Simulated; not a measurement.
# BH2 (doublet): from Hartree-Fock to the top rungs at distance B1–H2 = 3.291 Å, aug-cc-pVTZ

How much of the correlation energy of BH2 (doublet) does each wave-function method recover here?

Computed with an electronic-structure code, Gaussian basis. Level: aug-cc-pVTZ, core rule «outside noble gas», up to 1 orbitals frozen.

To be run: UHF; CCSD(T) on ROHF; CCSD(T) on UHF; BCCD(T) on ROHF; CISD; CCSDT(Q) on ROHF; CCSDT(Q) on UHF; CASSCF and MRCISD+Q, 3 electrons in 3 orbitals; CASSCF and NEVPT2, 3 electrons in 3 orbitals; CASSCF and MRCISD+Q, 5 electrons in 6 orbitals; CASSCF and NEVPT2, 5 electrons in 6 orbitals; Full CI.

2 further runs of the same task are left out: 2 for a known fault of the program.

### Step 1. What is computed

The geometry derives from a PBE0/def2-TZVP stationary point (not a proven minimum). One bond is set to the value named and the two fragments are kept rigid.

3 atoms, charge 0, spin multiplicity 2.

Atoms are counted from 1 here; the program's logs count them from 0.

Bond lengths: B1–H3 1.191 Å.

In the tables R marks a restricted open-shell determinant and U an unrestricted one; 'pair' is the active space of 3 electrons in 3 orbitals; 'valence' is the active space of 5 electrons in 6 orbitals; energies count from the table's Hartree-Fock row.

### Step 2. UHF

in.yaml reads:

```yaml
crystal:
  periodic: [false, false, false]
  atoms:
    - {symbol: B, position_ang: [0.000000, -0.150516, 0.149173]}
    - {symbol: H, position_ang: [0.000000, 1.255859, -2.826190]}
    - {symbol: H, position_ang: [0.000000, 0.358557, 1.226181]}
basis:
  gaussian: {orbitals: aug-cc-pVTZ}
magnetization: {spin_polarized: true, initial_magnetization: 1}
hamiltonian: {xc: hf}
output: {orbitals: {seedname: orbitals}}
```

Run with:

```console
> dft run in.yaml --threads 1 --pin off --events-out ev --progress --plain --max-ram 2764MiB --backend cpu
```

What it wrote:

```text
Functional definition: HF
  name "HF"
  cite "Fock, Z. Phys. 61, 126 (1930) doi:10.1007/BF01340294"
  parent pbe
  exchange = exact_x
  correlation = 0
404 factors; their error is unknown
mean field evaluation 1: about -694.5930 eV, gradient 9.0e0 eV
mean field evaluation 2: about -696.6365 eV, gradient 5.0e0 eV
mean field evaluation 4: about -697.4261 eV, gradient 8.1e-1 eV
mean field evaluation 8: about -697.4329 eV, gradient 4.1e-1 eV
mean field evaluation 16: about -697.6149 eV, gradient 1.0e-4 eV
mean field evaluation 32: about -697.6040 eV, gradient 4.2e-2 eV
mean field evaluation 64: about -690.0754 eV, gradient 8.7e0 eV
mean field evaluation 96: about -695.9510 eV, gradient 1.0e0 eV
mean field evaluation 128: about -697.4013 eV, gradient 5.3e-6 eV
mean field evaluation 160: about -697.6122 eV, gradient 2.6e-1 eV
mean field -697.61491262 eV, -25.6368751783 hartree, gradient 4.7e-6 eV, S^2 1.234273; 8 other end points of the search recorded, 0 dependent functions left out
reference -697.61491262 eV, -25.6368751783 hartree; 4, 3 occupied and 88, 89 virtual orbitals, 404 factors
Total energy: -697.61491262 eV, -25.6368751783 hartree
```

Run time: 1.3 s. Hardware: 1 thread of AMD EPYC 7R13, shared host.

From the report: ⟨S²⟩ of the determinant 1.234 (pure doublet: 0.75).

### Step 3. CCSD(T) on ROHF

in.yaml: that of step 2 with these lines changed.

```diff
@@ -8,4 +8,3 @@
   gaussian: {orbitals: aug-cc-pVTZ}
-magnetization: {spin_polarized: true, initial_magnetization: 1}
-hamiltonian: {xc: hf}
-output: {orbitals: {seedname: orbitals}}
+magnetization: {spin_polarized: false, initial_magnetization: 1}
+correlation: {method: ccsd_t, electrons: outside_noble_gas}
```

Same command.

What it wrote, shortened:

```text
Functional definition: HF
  name "HF"
  cite "Fock, Z. Phys. 61, 126 (1930) doi:10.1007/BF01340294"
  parent pbe
[...]
517 factors; integrals over basis functions are off by at most 1.1e-3 eV
[...]
mean field -697.40069905 eV, -25.6290029747 hartree, gradient 1.8e-6 eV, S^2 0.750000; 4 other end points of the search recorded, 0 dependent functions left out
[...]
determinant -697.40069905 eV, -25.6290029747 hartree, with singles and doubles -700.20034373 eV, -25.7318880192 hartree
determinant -691.20307843 eV, -25.4012446181 hartree, with singles and doubles -693.87147802 eV, -25.4993064941 hartree
1 core orbitals not correlated: weight in the atoms' cores, before any rotation towards them, 1.000 or more for the frozen orbitals, at most 0.000 for the correlated occupied ones
reference -697.40069905 eV, -25.6290029747 hartree; 3, 2 occupied and 88, 89 virtual orbitals, 517 factors
second order -2.03829912 eV of doubles, -0.00127286 eV of singles
cycle   1  -2.69378524 eV  change   -1.4e-1 eV  update   2.3e-2
[...]
cycle  17  -2.71337910 eV  change    8.1e-7 eV  update   4.4e-6
perturbative correction -0.05838556 eV, -0.0021456298 hartree
Total energy: -700.17246371 eV, -25.7308634474 hartree
```

Run time: 4.5 s. Hardware: 1 thread of AMD EPYC 7R13, shared host; peak memory 0.41 GiB.

From the report: correlation -2.7718 eV; T1 0.015; largest double amplitude 0.06.

### Step 4. CCSD(T) on UHF

in.yaml: that of step 3 with these lines changed.

```diff
@@ -8,3 +8,3 @@
   gaussian: {orbitals: aug-cc-pVTZ}
-magnetization: {spin_polarized: false, initial_magnetization: 1}
+magnetization: {spin_polarized: true, initial_magnetization: 1}
 correlation: {method: ccsd_t, electrons: outside_noble_gas}
```

Launched as before.

What it wrote, shortened:

```text
Functional definition: HF
  name "HF"
  cite "Fock, Z. Phys. 61, 126 (1930) doi:10.1007/BF01340294"
  parent pbe
[...]
517 factors; integrals over basis functions are off by at most 1.1e-3 eV
[...]
mean field -697.61492219 eV, -25.6368755302 hartree, gradient 2.2e-6 eV, S^2 1.234275; 19 other end points of the search recorded, 0 dependent functions left out
determinant -697.61492219 eV, -25.6368755302 hartree, with singles and doubles -700.13718629 eV, -25.7295670262 hartree
determinant -697.55480305 eV, -25.6346661926 hartree, with singles and doubles -700.12641679 eV, -25.7291712544 hartree
determinant -697.08244189 eV, -25.6173072400 hartree, with singles and doubles -698.91210918 eV, -25.6845462726 hartree
determinant -697.06884129 eV, -25.6168074270 hartree, with singles and doubles -698.88538351 eV, -25.6835641224 hartree
[...]
determinant -694.56163410 eV, -25.5246692625 hartree, with singles and doubles -698.77107374 eV, -25.6793633157 hartree
determinant -697.61492219 eV, -25.6368755302 hartree, with singles and doubles -700.11006797 eV, -25.7285704464 hartree
determinant -697.55480305 eV, -25.6346661926 hartree, with singles and doubles -700.10642976 eV, -25.7284367444 hartree
determinant -697.40134799 eV, -25.6290268231 hartree, with singles and doubles -700.18876070 eV, -25.7314623507 hartree
1 core orbitals not correlated: weight in the atoms' cores, before any rotation towards them, 1.000 or more for the frozen orbitals, at most 0.000 for the correlated occupied ones
reference -697.61492219 eV, -25.6368755302 hartree; 3, 2 occupied and 88, 89 virtual orbitals, 517 factors
second order -1.68177489 eV of doubles, -0.00000000 eV of singles
cycle   1  -2.49514593 eV  change   -1.5e-7 eV  update   3.0e-6
[...]
cycle   3  -2.49514420 eV  change    1.1e-6 eV  update   1.6e-6
perturbative correction -0.05921969 eV, -0.0021762834 hartree
Total energy: -700.16928608 eV, -25.7307466717 hartree
```

It took 21 s on 1 thread of AMD EPYC 7R13, shared host; peak memory 0.51 GiB.

From the report: ⟨S²⟩ of the determinant 1.234 (pure doublet: 0.75); correlation -2.5544 eV; T1 0.133; largest double amplitude 0.07.

### Step 5. BCCD(T) on ROHF

in.yaml: that of step 4 with these lines changed.

```diff
@@ -8,3 +8,3 @@
   gaussian: {orbitals: aug-cc-pVTZ}
-magnetization: {spin_polarized: true, initial_magnetization: 1}
-correlation: {method: ccsd_t, electrons: outside_noble_gas}
+magnetization: {spin_polarized: false, initial_magnetization: 1}
+correlation: {method: bccd_t, electrons: outside_noble_gas}
```

Launched as before.

What it wrote, shortened:

```text
Functional definition: HF
  name "HF"
  cite "Fock, Z. Phys. 61, 126 (1930) doi:10.1007/BF01340294"
  parent pbe
[...]
517 factors; integrals over basis functions are off by at most 1.1e-3 eV
[...]
mean field -697.40069905 eV, -25.6290029747 hartree, gradient 1.8e-6 eV, S^2 0.750000; 4 other end points of the search recorded, 0 dependent functions left out
[...]
determinant -697.40069905 eV, -25.6290029747 hartree, with singles and doubles -700.20034373 eV, -25.7318880192 hartree
determinant -691.20307843 eV, -25.4012446181 hartree, with singles and doubles -693.87147802 eV, -25.4993064941 hartree
1 core orbitals not correlated: weight in the atoms' cores, before any rotation towards them, 1.000 or more for the frozen orbitals, at most 0.000 for the correlated occupied ones
reference -697.40069905 eV, -25.6290029747 hartree; 3, 2 occupied and 88, 89 virtual orbitals, 517 factors
second order -2.03829912 eV of doubles, -0.00127286 eV of singles
cycle   1  -2.69443889 eV  change   -1.4e-1 eV  update   2.3e-2
[...]
cycle  17  -2.71241471 eV  change   -4.8e-7 eV  update   4.4e-6
perturbative correction -0.05926385 eV, -0.0021779064 hartree
Total energy: -700.17237761 eV, -25.7308602833 hartree
```

Wall time 9.5 s (1 thread of AMD EPYC 7R13, shared host); peak memory 0.52 GiB.

From the report: correlation -2.7717 eV; largest double amplitude 0.06.

### Step 6. CISD

in.yaml: that of step 5 with these lines changed.

```diff
@@ -9,2 +9,2 @@
 magnetization: {spin_polarized: false, initial_magnetization: 1}
-correlation: {method: bccd_t, electrons: outside_noble_gas}
+correlation: {active_space: {ras: {orbitals: [2, 1, 88], electrons: 5, max_holes: 2, max_particles: 2}, fixed_orbitals: true}}
```

The command is unchanged.

What it wrote:

```text
Functional definition: HF
  name "HF"
  cite "Fock, Z. Phys. 61, 126 (1930) doi:10.1007/BF01340294"
  parent pbe
  exchange = exact_x
  correlation = 0
517 factors; integrals over basis functions are off by at most 1.1e-3 eV
mean field evaluation 1: about -694.5676 eV, gradient 9.8e0 eV
mean field evaluation 2: about -694.5675 eV, gradient 9.8e0 eV
mean field evaluation 4: about -697.2041 eV, gradient 3.6e0 eV
mean field evaluation 8: about -697.4001 eV, gradient 1.9e-1 eV
mean field evaluation 16: about -691.2060 eV, gradient 3.6e-2 eV
mean field evaluation 32: about -691.2031 eV, gradient 1.7e-4 eV
mean field -697.40069905 eV, -25.6290029747 hartree, gradient 1.8e-6 eV, S^2 0.750000; 4 other end points of the search recorded, 0 dependent functions left out
reference -697.40069905 eV, -25.6290029747 hartree; 4, 3 occupied and 88, 89 virtual orbitals, 517 factors
state -700.03329846 eV, -25.7257492189 hartree
Total energy: -700.03329846 eV, -25.7257492189 hartree
```

It took 8.5 s on 1 thread of AMD EPYC 7R13, shared host; peak memory 0.46 GiB.

From the report: 47,251 determinants.

### Step 7. CCSDT(Q) on ROHF

in.yaml: that of step 6 with these lines changed.

```diff
@@ -9,2 +9,2 @@
 magnetization: {spin_polarized: false, initial_magnetization: 1}
-correlation: {active_space: {ras: {orbitals: [2, 1, 88], electrons: 5, max_holes: 2, max_particles: 2}, fixed_orbitals: true}}
+correlation: {method: ccsdt_q, electrons: outside_noble_gas}
```

Run with:

```console
> dft run in.yaml --threads 5 --pin off --events-out ev --progress --plain --max-ram 82944MiB --backend cuda --devices 0, --max-vram 75GiB
```

What it wrote, shortened:

```text
Functional definition: HF
  name "HF"
  cite "Fock, Z. Phys. 61, 126 (1930) doi:10.1007/BF01340294"
  parent pbe
[...]
1032 factors; integrals over basis functions are off by at most 1.9e-7 eV
[...]
mean field -697.40069893 eV, -25.6290029705 hartree, gradient 2.2e-6 eV, S^2 0.750000; 4 other end points of the search recorded, 0 dependent functions left out
[...]
determinant -697.40069893 eV, -25.6290029705 hartree, with singles and doubles -700.20035676 eV, -25.7318884981 hartree
determinant -691.20307881 eV, -25.4012446321 hartree, with singles and doubles -693.87148695 eV, -25.4993068224 hartree
1 core orbitals not correlated: weight in the atoms' cores, before any rotation towards them, 1.000 or more for the frozen orbitals, at most 0.000 for the correlated occupied ones
reference -697.40069893 eV, -25.6290029705 hartree; 3, 2 occupied and 88, 89 virtual orbitals, 1032 factors
second order -2.03831467 eV of doubles, -0.00127286 eV of singles
cycle   1  -2.43721502 eV  change   -4.0e-1 eV  update   6.5e-2
[...]
cycle  26  -2.78488086 eV  change    1.9e-7 eV  update   3.2e-7
perturbative correction -0.00195760 eV, -0.0000719406 hartree
Total energy: -700.18753739 eV, -25.7314173949 hartree
```

It took 2.9 s on 1 × H100 with 5 threads of AMD EPYC 7R13, shared host; peak host memory 0.88 GiB.

From the report: correlation -2.7868 eV; T1 0.016; largest double amplitude 0.06.

### Step 8. CCSDT(Q) on UHF

in.yaml: that of step 7 with these lines changed.

```diff
@@ -8,3 +8,3 @@
   gaussian: {orbitals: aug-cc-pVTZ}
-magnetization: {spin_polarized: false, initial_magnetization: 1}
+magnetization: {spin_polarized: true, initial_magnetization: 1}
 correlation: {method: ccsdt_q, electrons: outside_noble_gas}
```

The command is unchanged.

What it wrote, shortened:

```text
Functional definition: HF
  name "HF"
  cite "Fock, Z. Phys. 61, 126 (1930) doi:10.1007/BF01340294"
  parent pbe
[...]
1032 factors; integrals over basis functions are off by at most 1.9e-7 eV
[...]
mean field -697.61492212 eV, -25.6368755275 hartree, gradient 2.4e-6 eV, S^2 1.234275; 19 other end points of the search recorded, 0 dependent functions left out
determinant -697.61492212 eV, -25.6368755275 hartree, with singles and doubles -700.13719083 eV, -25.7295671929 hartree
determinant -697.55480297 eV, -25.6346661894 hartree, with singles and doubles -700.12641918 eV, -25.7291713420 hartree
determinant -697.08244230 eV, -25.6173072550 hartree, with singles and doubles -698.91211330 eV, -25.6845464241 hartree
determinant -697.06884173 eV, -25.6168074435 hartree, with singles and doubles -698.88538744 eV, -25.6835642670 hartree
[...]
determinant -694.56163429 eV, -25.5246692694 hartree, with singles and doubles -698.77107965 eV, -25.6793635332 hartree
determinant -697.61492212 eV, -25.6368755275 hartree, with singles and doubles -700.11006398 eV, -25.7285702996 hartree
determinant -697.55480297 eV, -25.6346661894 hartree, with singles and doubles -700.10642456 eV, -25.7284365532 hartree
determinant -697.40134788 eV, -25.6290268189 hartree, with singles and doubles -700.18877361 eV, -25.7314628253 hartree
1 core orbitals not correlated: weight in the atoms' cores, before any rotation towards them, 1.000 or more for the frozen orbitals, at most 0.000 for the correlated occupied ones
reference -697.61492212 eV, -25.6368755275 hartree; 3, 2 occupied and 88, 89 virtual orbitals, 1032 factors
second order -1.68178623 eV of doubles, -0.00000000 eV of singles
cycle   1  -2.01801218 eV  change   -3.4e-1 eV  update   6.0e-2
[...]
cycle  27  -2.57006292 eV  change   -1.0e-7 eV  update   1.8e-7
perturbative correction -0.00205580 eV, -0.0000755491 hartree
Total energy: -700.18704084 eV, -25.7313991469 hartree
```

Run time: 5.5 s. Hardware: 1 × H100 with 5 threads of AMD EPYC 7R13, shared host; peak host memory 0.88 GiB.

From the report: ⟨S²⟩ of the determinant 1.234 (pure doublet: 0.75); correlation -2.5721 eV; T1 0.139; largest double amplitude 0.07.

(Part 1 of 2 ends here.)
